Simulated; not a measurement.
### Question
W (bcc (W type), Im-3m) is relaxed with the unnamed program at the PBE level (PAW). What lattice parameters of the conventional cell result?

### Answer
a = 3.184 Å.

Measured, for comparison: a (Å) 3.160 [static lattice; 0 K; as given in Daniel Mejia-Rodriguez, S. B. Trickey, Physical review. B. (2018), arXiv:1807.09216] against 3.184. The calculation is for a static lattice.

The cell was relaxed with PBE under the symmetry of its start. No spin polarisation was allowed. Spin–orbit coupling is left out wherever it is not named.

Potentials: the later of the program's two PAW sets.
